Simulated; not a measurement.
In the unnamed program at the r²SCAN level (PAW), Sn in the diamond structure (Fd-3m) relaxes to a = 6.568 Å. Sn has 4 nearest neighbours from 2.84 Å (tetrahedral).

Electronic character: no gap, with almost no states at the Fermi level (zero-gap or semimetallic).

Measured, for comparison: gap (eV) 0.00 [temperature not stated; as given in arXiv:1807.05623] against 0.00 (no spin–orbit coupling); a (Å) 6.477 [static lattice; 0 K; as given in Daniel Mejia-Rodriguez, S. B. Trickey, Physical review. B. (2018), arXiv:1807.09216] against 6.568. The calculation is for a static lattice.

This is a known low-temperature phase of the composition, computed here at zero pressure and temperature. The r²SCAN relaxation kept the symmetry of its start; whether a distortion lowers the energy is not shown. Scalar-relativistic: spin–orbit coupling is off unless named, which matters more the heavier the elements.

Potentials: the earlier of the program's two PAW sets. The files were generated under PBE; for other functionals the program regenerates the frozen cores, and for LDA and PBEsol the local potential too.
